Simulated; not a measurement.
**Ni: computed property card**

Ni:
```xyz
1
Lattice="0.0000 1.7316 1.7316 1.7316 0.0000 1.7316 1.7316 1.7316 0.0000" Properties=species:S:1:pos:R:3 pbc="T T T"
Ni     0.0000     0.0000     0.0000
```
Starting moments (μB, in the order of the atoms Ni): 0.7.

Space group Fm-3m (No. 225), fcc (Cu type); conventional cell a = b = c = 3.463 Å, α = β = γ = 90.00°.

Method: PBEsol in a plane-wave PAW code. The cell and atoms are relaxed at this level. Other levels are named where they apply.

**Cell and energy**

| Item | Value |
|---|---|
| Volume per atom | 10.38 Å³ |
| Density | 9.39 g/cm³ |

**Electronic structure**

| Property | Value |
|---|---|
| Electronic character | metallic (no gap) |
| Density of states at the Fermi level | 1.6 states/eV per atom (mean over ±0.08 eV) |

**Magnetism**

| Property | Result |
|---|---|
| Magnetic order | ferromagnetic |
| Net moment | 0.63 μB per atom |

**Mechanics**

| Item | Value |
|---|---|
| Bulk modulus (Birch–Murnaghan fit) | 231 GPa |
| Pressure derivative B′ | 4.8 |
| Elastic constants (relaxed ions, GPa) | C11 = 319, C12 = 186, C44 = 152 |
| Mechanical stability | stable (all eigenvalues of C positive) |
| Hill bulk and shear moduli | 230 and 109 GPa |
| Young's modulus | 282 GPa |
| Poisson's ratio | 0.30 |
| Debye temperature from the elastic constants | 519 K |

Measured values beside these (the calculation is for a static lattice, so differences also hold thermal and zero-point effects unless the basis says static lattice):

```tsv
quantity	measured	PBEsol	basis and source
a (Å)	3.508	3.463	static lattice; 0 K; static lattice: zero-point anharmonic expansion removed; as given in Daniel Mejia-Rodriguez, S. B. Trickey, Physical review. B. (2018), arXiv:1807.09216
B₀ (GPa)	192	231	static lattice; 0 K; 0 K value with the zero-point phonon effect removed; as given in Daniel Mejia-Rodriguez, S. B. Trickey, Physical review. B. (2018), arXiv:1807.09216
C11 (GPa)	261	319	0 K or low temperature; 0 K; low-temperature values given for 0 K; zero-point effects included; as given in Changle Li, Song Lu, Levente Vitos, Scripta Materialia (2021), arXiv:2102.01972
C12 (GPa)	151	186	0 K or low temperature; 0 K; low-temperature values given for 0 K; zero-point effects included; as given in Changle Li, Song Lu, Levente Vitos, Scripta Materialia (2021), arXiv:2102.01972
C44 (GPa)	132	152	0 K or low temperature; 0 K; low-temperature values given for 0 K; zero-point effects included; as given in Changle Li, Song Lu, Levente Vitos, Scripta Materialia (2021), arXiv:2102.01972
```

The PBEsol relaxation kept the symmetry of its start. Spin order of the final state: ferromagnetic, chosen from 3 collinear starts compared on coarse meshes (ties went to the first, and starts can fall back to one state), not a proven ground state. Textbook magnetic order: ferromagnetic. As this level gives no gap, shear constants depend on the k-mesh and smearing (Fermi–Dirac, 0.1 eV here). On the denser mesh and wider smearing of the elastic run this cell carries a stress of 0.3 GPa.

Potentials: the later of the program's two PAW sets.
